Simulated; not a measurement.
NiBr2 in space group R-3m (No. 166; Ni on 3a, Br on 6c), r²SCAN+D4 (plane waves, PAW), all energies at zero smearing, with the estimated change up to a 700 eV cutoff added, with one set of potentials and settings (totals compare only within such a set). Cell of 3 atoms (1 Ni, 2 Br): -11433.449 eV.

```csv
element,reference phase,E (eV/atom)
Ni,"Fm-3m, 1 atoms in the cell, spin-polarised",-5845.4527
Br,"Cmce, 4 atoms in the cell",-2792.9529
```

Formation energy per atom, worked out: (-11433.449 − 1×(-5845.4527) − 2×(-2792.9529))/3 = -0.697 eV/atom (-67 kJ per mol of atoms), at 0 K, without zero-point energy or fitted corrections.

Measured, for comparison: ΔH_f (eV/atom) -0.74 [room temperature; 298 K; as given in Amanda Wang, Ryan Kingsbury, Matthew McDermott et al., Scientific Reports (2021), doi:10.1038/s41598-021-94550-5] against -0.70. The calculation is for a static lattice.

The workflow started from an entry of the Crystallography Open Database (COD). Its standing as an ambient phase is unchecked. The cell was relaxed with r²SCAN+D4 under the symmetry of its start; whether a distortion lowers the energy is not shown. The final state is ferromagnetic, chosen from 4 collinear starts compared on coarse meshes (ties went to the first, and starts can fall back to one state), not a proven ground state. Other orbital occupations within this spin state were not tried. No Hubbard U is applied. The references are the lowest solids computed at this level, not always the standard phases.

Potentials: the later of the program's two PAW sets.
